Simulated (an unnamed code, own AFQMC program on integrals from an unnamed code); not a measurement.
# AlBH₂ (singlet): AFQMC on the coupled-cluster ladder at distance B1–Al2 = 6.959 Å, cc-pVDZ

How near does AFQMC come to the top of the ladder for AlBH₂ (singlet)?

Method: cc-pVDZ, frozen cores; program: unnamed code, Gaussian basis, and an in-house AFQMC program on its integrals; all values are calculated.

The runs, in order: PBE (unrestricted); r2SCAN (unrestricted); PBE0 (unrestricted); B3LYP (unrestricted); wB97M-V (unrestricted); B2PLYP (unrestricted); CCSD(T) on RHF; CCSDT(Q) on RHF; Phaseless AFQMC, CISD trial on RHF; Phaseless AFQMC, single-determinant trial on RHF; UHF; CCSD(T) on UHF; CCSDT(Q) on UHF; Phaseless AFQMC, single-determinant trial on UHF.

2 further runs of the same task are left out: 2 that didn't finish.

### 1 The system

The geometry derives from a PBE0/def2-TZVP stationary point (not a proven minimum). One bond is set to the value named and the two fragments are kept rigid.

4 atoms, charge 0, spin multiplicity 1.

Atoms are counted from 1 here; the program's logs count them from 0.

Bond lengths: B1–H3 1.197 Å, Al2–H4 1.595 Å.

### 2 PBE (unrestricted)

Contents of in.yaml:

```yaml
crystal:
  periodic: [false, false, false]
  atoms:
    - {symbol: B, position_ang: [0.000000, -0.483467, 3.467333]}
    - {symbol: Al, position_ang: [0.000000, 0.711680, -3.388271]}
    - {symbol: H, position_ang: [0.000000, 0.119893, 4.501343]}
    - {symbol: H, position_ang: [0.000000, -0.348106, -4.580404]}
basis:
  gaussian: {orbitals: cc-pVDZ}
magnetization: {spin_polarized: true, initial_magnetization: 0}
hamiltonian: {xc: {name: PBE}}
output: {orbitals: {seedname: orbitals}}
```

Command:

```sh
> dft run in.yaml --threads 1 --pin off --events-out ev --progress --plain --max-ram 1382MiB
```

The program printed:

```text
Functional definition: PBE
  name "PBE"
  cite "Perdew, Burke & Ernzerhof, Phys. Rev. Lett. 77, 3865 (1996) doi:10.1103/PhysRevLett.77.3865"
  parent pbe
  parameter kappa = 0.804
  parameter beta = 0.06672455060314922
  exchange = pbe_x(kappa = kappa, mu = beta*pi^2/3)
  correlation = pbe_c(beta = beta)
523 factors; their error is unknown
mean field evaluation 1: about -7293.3733 eV, gradient 9.7e0 eV
mean field evaluation 2: about -7293.8101 eV, gradient 6.3e0 eV
mean field evaluation 4: about -7294.2803 eV, gradient 1.6e-1 eV
mean field evaluation 8: about -7294.2443 eV, gradient 6.4e-2 eV
mean field evaluation 16: about -7294.2613 eV, gradient 3.5e-1 eV
mean field evaluation 32: about -7294.2634 eV, gradient 1.4e-2 eV
mean field evaluation 64: about -7263.7113 eV, gradient 2.5e1 eV
mean field -7294.26356800 eV, -268.0592418945 hartree, gradient 8.4e-6 eV, S^2 0.199909; 7 other end points of the search recorded, 0 dependent functions left out
reference -7294.26361607 eV, -268.0592436611 hartree; 10, 10 occupied and 32, 32 virtual orbitals, 523 factors
Total energy: -7294.26361607 eV, -268.0592436611 hartree
```

Wall time 4.3 s (1 thread of Intel Xeon Platinum 8488C (Sapphire Rapids), shared host).

From the report: ⟨S²⟩ of the determinant 0.200 (pure singlet: 0.00).

### 3 r2SCAN (unrestricted)

Changes to in.yaml since step 2:

```diff
@@ -10,3 +10,2 @@
 magnetization: {spin_polarized: true, initial_magnetization: 0}
-hamiltonian: {xc: {name: PBE}}
-output: {orbitals: {seedname: orbitals}}
+hamiltonian: {xc: {name: r2SCAN}}
```

The command is unchanged.

The program printed, shortened:

```text
Functional definition: r2SCAN
  name "r2SCAN"
  cite "Furness, Kaplan, Ning, Perdew & Sun, J. Phys. Chem. Lett. 11, 8208 (2020) doi:10.1021/acs.jpclett.0c02405"
  cite "Furness, Kaplan, Ning, Perdew & Sun, J. Phys. Chem. Lett. 11, 9248 (2020) doi:10.1021/acs.jpclett.0c03077"
  parent r2scan
[...]
523 factors; their error is unknown
[...]
mean field -7297.93174081 eV, -268.1940447589 hartree, gradient 6.2e-6 eV, S^2 0.403122; 8 other end points of the search recorded, 0 dependent functions left out
reference -7297.93175836 eV, -268.1940454037 hartree; 10, 10 occupied and 32, 32 virtual orbitals, 523 factors
Total energy: -7297.93175836 eV, -268.1940454037 hartree
```

Run time: 9 s. Hardware: 1 thread of Intel Xeon Platinum 8488C (Sapphire Rapids), shared host.

From the report: ⟨S²⟩ of the determinant 0.403 (pure singlet: 0.00).

### 4 PBE0 (unrestricted)

Changes to in.yaml since step 3:

```diff
@@ -10,2 +10,3 @@
 magnetization: {spin_polarized: true, initial_magnetization: 0}
-hamiltonian: {xc: {name: r2SCAN}}
+hamiltonian: {xc: {name: PBE0}}
+output: {orbitals: {seedname: orbitals}}
```

The command is unchanged.

The program printed, shortened:

```text
Functional definition: PBE0
  name "PBE0"
  cite "Adamo & Barone, J. Chem. Phys. 110, 6158 (1999) doi:10.1063/1.478522"
  cite "Perdew, Burke & Ernzerhof, Phys. Rev. Lett. 77, 3865 (1996) doi:10.1103/PhysRevLett.77.3865"
  parent pbe
[...]
401 factors; integrals over basis functions are off by at most 1.2e-3 eV
[...]
mean field -7295.22901260 eV, -268.0947213293 hartree, gradient 6.2e-6 eV, S^2 0.240725; 7 other end points of the search recorded, 0 dependent functions left out
reference -7295.22904871 eV, -268.0947226563 hartree; 10, 10 occupied and 32, 32 virtual orbitals, 401 factors
Total energy: -7295.22904871 eV, -268.0947226563 hartree
```

It took 4.9 s on 1 thread of Intel Xeon Platinum 8488C (Sapphire Rapids), shared host.

From the report: ⟨S²⟩ of the determinant 0.241 (pure singlet: 0.00).

### 5 B3LYP (unrestricted)

Changes to in.yaml since step 4:

```diff
@@ -10,3 +10,2 @@
 magnetization: {spin_polarized: true, initial_magnetization: 0}
-hamiltonian: {xc: {name: PBE0}}
-output: {orbitals: {seedname: orbitals}}
+hamiltonian: {xc: {name: B3LYP}}
```

The command is unchanged.

The program printed, shortened:

```text
Functional definition: B3LYP
  name "B3LYP"
  cite "Stephens, Devlin, Chabalowski & Frisch, J. Phys. Chem. 98, 11623 (1994) doi:10.1021/j100096a001"
  cite "Becke, Phys. Rev. A 38, 3098 (1988) doi:10.1103/PhysRevA.38.3098"
  cite "Lee, Yang & Parr, Phys. Rev. B 37, 785 (1988) doi:10.1103/PhysRevB.37.785"
  cite "Vosko, Wilk & Nusair, Can. J. Phys. 58, 1200 (1980) doi:10.1139/p80-159"
[...]
401 factors; integrals over basis functions are off by at most 1.2e-3 eV
[...]
mean field -7300.47573689 eV, -268.2875348905 hartree, gradient 5.3e-6 eV, S^2 0.091207; 7 other end points of the search recorded, 0 dependent functions left out
reference -7300.47603804 eV, -268.2875459575 hartree; 10, 10 occupied and 32, 32 virtual orbitals, 401 factors
Total energy: -7300.47603804 eV, -268.2875459575 hartree
```

Run time: 3.6 s. Hardware: 1 thread of Intel Xeon Platinum 8488C (Sapphire Rapids), shared host.

From the report: ⟨S²⟩ of the determinant 0.091 (pure singlet: 0.00).

### 6 wB97M-V (unrestricted)

Changes to in.yaml since step 5:

```diff
@@ -10,2 +10,3 @@
 magnetization: {spin_polarized: true, initial_magnetization: 0}
-hamiltonian: {xc: {name: B3LYP}}
+hamiltonian: {xc: {name: wB97M-V}}
+output: {orbitals: {seedname: orbitals}}
```

Same command.

The program printed, shortened:

```text
Functional definition: wB97M-V
  name "wB97M-V"
  cite "Mardirossian & Head-Gordon, J. Chem. Phys. 144, 214110 (2016) doi:10.1063/1.4952647"
  cite "Becke, J. Chem. Phys. 107, 8554 (1997) doi:10.1063/1.475007"
  cite "Vydrov & Van Voorhis, J. Chem. Phys. 133, 244103 (2010) doi:10.1063/1.3521275"
  # Of w^i u^j: cxij and so on, Table III.
[...]
  gx(w, u) = 1 - cx + cx01*u + cx10*w
  gss(w, u) = css00 + css04*u^4 + css10*w + css20*w^2 + css43*w^4*u^3
  gos(w, u) = cos00 + cos10*w + (cos20 + cos21*u)*w^2 + (cos60 + cos61*u)*w^6
[...]
      + integral(e_c_pw_mod_opposite_spin*gos(b97_w_opposite, b97_u_opposite)) + vv10(b, c)
401 factors; integrals over basis functions are off by at most 1.2e-3 eV
152 factors; integrals over basis functions are off by at most 2.0e-5 eV
[...]
mean field -7298.79157514 eV, -268.2256430878 hartree, gradient 5.5e-5 eV, S^2 0.000000; 1 other end points of the search recorded, 0 dependent functions left out
reference -7298.79162865 eV, -268.2256450544 hartree; 10, 10 occupied and 32, 32 virtual orbitals, 401 factors
Total energy: -7298.79162865 eV, -268.2256450544 hartree
```

Run time: 2.4 s. Hardware: 1 thread of Intel Xeon Platinum 8488C (Sapphire Rapids), shared host.

From the report: ⟨S²⟩ of the determinant 0.000 (pure singlet: 0.00).

### 7 B2PLYP (unrestricted)

Changes to in.yaml since step 6:

```diff
@@ -10,3 +10,3 @@
 magnetization: {spin_polarized: true, initial_magnetization: 0}
-hamiltonian: {xc: {name: wB97M-V}}
-output: {orbitals: {seedname: orbitals}}
+hamiltonian: {xc: {name: B2PLYP}}
+correlation: {electrons: outside_noble_gas}
```

Same command.

The program printed, shortened:

```text
Functional definition: B2PLYP
  name "B2PLYP"
  cite "Grimme, J. Chem. Phys. 124, 034108 (2006) doi:10.1063/1.2148954"
  cite "Becke, Phys. Rev. A 38, 3098 (1988) doi:10.1103/PhysRevA.38.3098"
  cite "Lee, Yang & Parr, Phys. Rev. B 37, 785 (1988) doi:10.1103/PhysRevB.37.785"
[...]
401 factors; integrals over basis functions are off by at most 1.2e-3 eV
[...]
mean field -7294.52815958 eV, -268.0689654560 hartree, gradient 1.5e-6 eV, S^2 0.252502; 9 other end points of the search recorded, 0 dependent functions left out
6 core orbitals not correlated: weight in the atoms' cores, before any rotation towards them, 1.000 or more for the frozen orbitals, at most 0.000 for the correlated occupied ones
reference -7294.52835015 eV, -268.0689724589 hartree; 4, 4 occupied and 32, 32 virtual orbitals, 401 factors
second order -3.68770807 eV of doubles, -0.00000000 eV of singles
Total energy: -7295.52403132 eV, -268.1055630674 hartree
```

Wall time 7.5 s (1 thread of Intel Xeon Platinum 8488C (Sapphire Rapids), shared host).

From the report: ⟨S²⟩ of the determinant 0.253 (pure singlet: 0.00).

### 8 CCSD(T) on RHF

Changes to in.yaml since step 7:

```diff
@@ -9,4 +9,3 @@
   gaussian: {orbitals: cc-pVDZ}
-magnetization: {spin_polarized: true, initial_magnetization: 0}
-hamiltonian: {xc: {name: B2PLYP}}
-correlation: {electrons: outside_noble_gas}
+magnetization: {spin_polarized: false}
+correlation: {method: ccsd_t, electrons: outside_noble_gas, hamiltonian_folder: ham}
```

Launched as before.

The program printed, shortened:

```text
Functional definition: HF
  name "HF"
  cite "Fock, Z. Phys. 61, 126 (1930) doi:10.1007/BF01340294"
  parent pbe
[...]
401 factors; integrals over basis functions are off by at most 1.2e-3 eV
[...]
mean field -7281.16688229 eV, -267.5779475720 hartree, gradient 9.0e-7 eV, S^2 0.000000; 0 other end points of the search recorded, 0 dependent functions left out; unrestricted orbitals would lower it
6 core orbitals not correlated: weight in the atoms' cores, before any rotation towards them, 1.000 or more for the frozen orbitals, at most 0.000 for the correlated occupied ones
reference -7281.16688229 eV, -267.5779475720 hartree; 4, 4 occupied and 32, 32 virtual orbitals, 401 factors
second order -3.04987034 eV of doubles, -0.00000000 eV of singles
cycle   1  -3.87802754 eV  change   -8.3e-1 eV  update   9.3e-2
[...]
cycle  11  -4.38477280 eV  change    6.0e-6 eV  update   5.6e-6
perturbative correction -0.06261306 eV, -0.0023009875 hartree
Total energy: -7285.61426815 eV, -267.7413859876 hartree
```

Run time: 0.3 s. Hardware: 1 thread of Intel Xeon Platinum 8488C (Sapphire Rapids), shared host.

From the report: correlation -4.4474 eV; T1 0.013; largest double amplitude 0.12.

This run also writes the integrals to the folder ham.

### 9 CCSDT(Q) on RHF

Changes to in.yaml since step 8:

```diff
@@ -10,2 +10,2 @@
 magnetization: {spin_polarized: false}
-correlation: {method: ccsd_t, electrons: outside_noble_gas, hamiltonian_folder: ham}
+correlation: {method: ccsdt_q, electrons: outside_noble_gas}
```

Launched as before.

The program printed, shortened:

```text
Functional definition: HF
  name "HF"
  cite "Fock, Z. Phys. 61, 126 (1930) doi:10.1007/BF01340294"
  parent pbe
[...]
720 factors; integrals over basis functions are off by at most 1.6e-7 eV
[...]
mean field -7281.16689394 eV, -267.5779480001 hartree, gradient 1.2e-6 eV, S^2 0.000000; 0 other end points of the search recorded, 0 dependent functions left out; unrestricted orbitals would lower it
6 core orbitals not correlated: weight in the atoms' cores, before any rotation towards them, 1.000 or more for the frozen orbitals, at most 0.000 for the correlated occupied ones
reference -7281.16689394 eV, -267.5779480001 hartree; 4, 4 occupied and 32, 32 virtual orbitals, 720 factors
second order -3.04991468 eV of doubles, -0.00000000 eV of singles
cycle   1  -3.87804600 eV  change   -8.3e-1 eV  update   9.5e-2
[...]
cycle  16  -4.46770039 eV  change    4.1e-7 eV  update   4.2e-7
perturbative correction -0.00222870 eV, -0.0000819032 hartree
Total energy: -7285.63682303 eV, -267.7422148642 hartree
```

Run time: 1.8 s. Hardware: 1 thread of Intel Xeon Platinum 8488C (Sapphire Rapids), shared host.

From the report: correlation -4.4699 eV; T1 0.013; largest double amplitude 0.13.

### 10 Phaseless AFQMC, CISD trial on RHF

It reads the integrals that the CCSD(T) run on this determinant wrote.

Command:

```sh
> afqmc ham --method phaseless --trial cisd --walkers 60 --populations 1 --least-time 40 --time-step 0.005 --steps-per-block 50 --equilibration-blocks 40 --max-blocks 300 --target-error 0.00068 --factor-cut 1e-05 --seed 4604 --release-times 0.24,0.51,0.99,1.62,2.4 --release-step 0.03 --release-every 4 --taylor-order 6
```

The program printed:

```text
orbitals 36  electrons 4 4  factors 232 of 401
reference energy -267.57794757 Eh
CCSD correlation -0.16113743 Eh in 12 cycles, weight of the determinant in the CISD state 0.8452
energy of the start -267.739085 Eh
 block  time / (1/Eh)  mean weight  energy / Eh
     1     0.250  0.9981  -267.736600
     2     0.500  1.0002  -267.736256
     3     0.750  0.9986  -267.736484
     4     1.000  1.0014  -267.737217
     5     1.250  1.0000  -267.738581
     6     1.500  0.9994  -267.740687
     7     1.750  1.0013  -267.740412
     8     2.000  0.9991  -267.740310
     9     2.250  1.0001  -267.740375
    10     2.500  0.9996  -267.739448
    11     2.750  1.0005  -267.739846
    16     4.000  1.0003  -267.738478
    21     5.250  1.0007  -267.746495
    26     6.500  1.0012  -267.739334
    31     7.750  1.0022  -267.737769
    36     9.000  0.9980  -267.739990
    41    10.250  0.9981  -267.742578
    46    11.500  1.0013  -267.737617
    51    12.750  0.9996  -267.740605
    56    14.000  1.0013  -267.739948
    61    15.250  0.9994  -267.747692
    66    16.500  0.9999  -267.741763
    71    17.750  1.0004  -267.738038
    76    19.000  0.9988  -267.735207
    81    20.250  1.0006  -267.740154
    86    21.500  1.0010  -267.754278
    91    22.750  1.0028  -267.747340
    96    24.000  0.9990  -267.737255
   101    25.250  0.9997  -267.745794
   106    26.500  1.0008  -267.741165
   111    27.750  1.0010  -267.736993
   116    29.000  1.0005  -267.743625
   121    30.250  0.9987  -267.738670
   126    31.500  0.9986  -267.742754
   131    32.750  1.0014  -267.747695
   136    34.000  0.9999  -267.740868
   141    35.250  0.9991  -267.740854
   146    36.500  1.0010  -267.748349
   151    37.750  1.0003  -267.755520
   156    39.000  1.0006  -267.734751
   161    40.250  1.0017  -267.735711
   166    41.500  0.9972  -267.739345
   171    42.750  1.0015  -267.739233
   176    44.000  1.0007  -267.741381
   181    45.250  1.0009  -267.745724
   186    46.500  1.0009  -267.740645
   191    47.750  1.0000  -267.739694
   196    49.000  0.9995  -267.743105
blocks merged  error / Eh  count
     1  0.000261  160
     2  0.000316  80
     4  0.000358  40
     8  0.000430  20
    16  0.000477  10
released: time / (1/Eh)  energy / Eh  error  mean overlap
  0.24  -267.741340  0.000553  0.9999
  0.51  -267.741716  0.000459  0.9728
  0.99  -267.742224  0.000449  0.9744
  1.62  -267.742555  0.000561  0.9594
  2.40  -267.742687  0.000643  0.9404
energy -267.741317 +/- 0.000430 Eh
```

Energy -7285.6124 ± 0.0117 eV. Caveats: constraint bias not in the error.

### 11 Phaseless AFQMC, single-determinant trial on RHF

It reads the integrals that the CCSD(T) run on this determinant wrote.

Command:

```sh
> afqmc ham --method phaseless --trial hf --walkers 120 --populations 1 --least-time 40 --time-step 0.005 --steps-per-block 20 --equilibration-blocks 160 --max-blocks 600 --target-error 0.00204 --factor-cut 1e-05 --seed 9523 --taylor-order 6
```

The program printed:

```text
orbitals 36  electrons 4 4  factors 232 of 401
reference energy -267.57794757 Eh
CCSD correlation -0.16113743 Eh in 12 cycles, weight of the determinant in the CISD state 0.8452
energy of the start -267.577948 Eh
 block  time / (1/Eh)  mean weight  energy / Eh
     1     0.100  1.0009  -267.600991
     2     0.200  1.0000  -267.618852
     3     0.300  1.0010  -267.630728
     4     0.400  1.0008  -267.643831
     5     0.500  1.0003  -267.653284
     6     0.600  1.0003  -267.660063
     7     0.700  1.0000  -267.669815
     8     0.800  0.9989  -267.675394
     9     0.900  1.0009  -267.689800
    10     1.000  1.0007  -267.690180
    15     1.500  1.0009  -267.711779
    29     2.900  0.9984  -267.739951
    43     4.300  0.9999  -267.730318
    57     5.700  0.9991  -267.727207
    71     7.100  0.9996  -267.738883
    85     8.500  1.0008  -267.735298
    99     9.900  1.0013  -267.754108
   113    11.300  0.9997  -267.751495
   127    12.700  1.0002  -267.741362
   141    14.100  1.0004  -267.748542
   155    15.500  1.0006  -267.750226
   169    16.900  0.9992  -267.751877
   183    18.300  0.9997  -267.731317
   197    19.700  1.0011  -267.771081
   211    21.100  1.0003  -267.731363
   225    22.500  0.9996  -267.732273
   239    23.900  1.0006  -267.746937
   253    25.300  0.9991  -267.735674
   267    26.700  0.9995  -267.732902
   281    28.100  1.0002  -267.741163
   295    29.500  1.0013  -267.844935
   309    30.900  1.0003  -267.742888
   323    32.300  0.9989  -267.734436
   337    33.700  0.9971  -267.739594
   351    35.100  1.0005  -267.747142
   365    36.500  0.9991  -267.743633
   379    37.900  1.0007  -267.814863
   393    39.300  1.0008  -267.771566
   407    40.700  1.0005  -267.743256
   421    42.100  1.0003  -267.730245
   435    43.500  0.9999  -267.737897
   449    44.900  0.9998  -267.726374
   463    46.300  0.9988  -267.755479
   477    47.700  1.0002  -267.735171
   491    49.100  0.9986  -267.746044
   505    50.500  0.9997  -267.740411
   519    51.900  0.9997  -267.732056
   533    53.300  1.0007  -267.757295
   547    54.700  1.0008  -267.752168
blocks merged  error / Eh  count
     1  0.000940  400
     2  0.001167  200
     4  0.001517  100
     8  0.001897  50
    16  0.001999  25
    32  0.002742  12
energy -267.749487 +/- 0.001999 Eh
```

Energy -7285.8347 ± 0.0544 eV. Caveats: constraint bias not in the error. The error still grows with block length (0.0516 to 0.0746 eV), so the bar may be too small.

### 12 UHF

Changes to in.yaml since step 9:

```diff
@@ -9,3 +9,4 @@
   gaussian: {orbitals: cc-pVDZ}
-magnetization: {spin_polarized: false}
-correlation: {method: ccsdt_q, electrons: outside_noble_gas}
+magnetization: {spin_polarized: true, initial_magnetization: 0}
+hamiltonian: {xc: hf}
+output: {orbitals: {seedname: orbitals}}
```

Command:

```sh
> dft run in.yaml --threads 1 --pin off --events-out ev --progress --plain --max-ram 1382MiB
```

The program printed, shortened:

```text
Functional definition: HF
  name "HF"
  cite "Fock, Z. Phys. 61, 126 (1930) doi:10.1007/BF01340294"
  parent pbe
[...]
401 factors; integrals over basis functions are off by at most 1.2e-3 eV
[...]
mean field -7281.35819945 eV, -267.5849783478 hartree, gradient 7.9e-6 eV, S^2 0.641430; 8 other end points of the search recorded, 0 dependent functions left out
reference -7281.35819945 eV, -267.5849783478 hartree; 10, 10 occupied and 32, 32 virtual orbitals, 401 factors
Total energy: -7281.35819945 eV, -267.5849783478 hartree
```

It took 1.5 s on 1 thread of Intel Xeon Platinum 8488C (Sapphire Rapids), shared host.

From the report: ⟨S²⟩ of the determinant 0.641 (pure singlet: 0.00). The determinant is far from a pure spin state, so its energy mixes those of several spin states (harmless only where they are near-degenerate, as at dissociation).

### 13 CCSD(T) on UHF

Changes to in.yaml since step 12:

```diff
@@ -10,3 +10,2 @@
 magnetization: {spin_polarized: true, initial_magnetization: 0}
-hamiltonian: {xc: hf}
-output: {orbitals: {seedname: orbitals}}
+correlation: {method: ccsd_t, electrons: outside_noble_gas, hamiltonian_folder: ham}
```

The command is unchanged.

The program printed, shortened:

```text
Functional definition: HF
  name "HF"
  cite "Fock, Z. Phys. 61, 126 (1930) doi:10.1007/BF01340294"
  parent pbe
[...]
401 factors; integrals over basis functions are off by at most 1.2e-3 eV
[...]
mean field -7281.35819945 eV, -267.5849783478 hartree, gradient 2.4e-6 eV, S^2 0.641431; 34 other end points of the search recorded, 0 dependent functions left out
determinant -7281.35819945 eV, -267.5849783478 hartree, with singles and doubles -7285.44822157 eV, -267.7352838884 hartree
determinant -7281.35609077 eV, -267.5849008553 hartree, with singles and doubles -7285.44838855 eV, -267.7352900251 hartree
determinant -7281.35603531 eV, -267.5848988172 hartree, with singles and doubles -7285.44840746 eV, -267.7352907198 hartree
determinant -7279.70078326 eV, -267.5240694266 hartree, with singles and doubles -7283.78224091 eV, -267.6740602284 hartree
[...]
determinant -7281.35819945 eV, -267.5849783478 hartree, with singles and doubles -7285.54645659 eV, -267.7388939589 hartree
determinant -7281.35609077 eV, -267.5849008553 hartree, with singles and doubles -7285.54660837 eV, -267.7388995368 hartree
determinant -7281.35603531 eV, -267.5848988172 hartree, with singles and doubles -7285.54662454 eV, -267.7389001310 hartree
[...]
6 core orbitals not correlated: weight in the atoms' cores, before any rotation towards them, 1.000 or more for the frozen orbitals, at most 0.000 for the correlated occupied ones
reference -7281.35603531 eV, -267.5848988173 hartree; 4, 4 occupied and 32, 32 virtual orbitals, 401 factors
second order -2.64342921 eV of doubles, -0.00000000 eV of singles
cycle   1  -4.19057873 eV  change    1.1e-5 eV  update   6.7e-6
cycle   2  -4.19058211 eV  change   -3.4e-6 eV  update   3.4e-6
perturbative correction -0.06402577 eV, -0.0023529038 hartree
Total energy: -7285.61064320 eV, -267.7412527732 hartree
```

Run time: 7 s. Hardware: 1 thread of Intel Xeon Platinum 8488C (Sapphire Rapids), shared host.

From the report: ⟨S²⟩ of the determinant 0.635 (pure singlet: 0.00); correlation -4.2546 eV; T1 0.127; largest double amplitude 0.15. The determinant is far from a pure spin state, so its energy mixes those of several spin states (harmless only where they are near-degenerate, as at dissociation).

This run also writes the integrals to the folder ham.

[end of part 1 of 2]
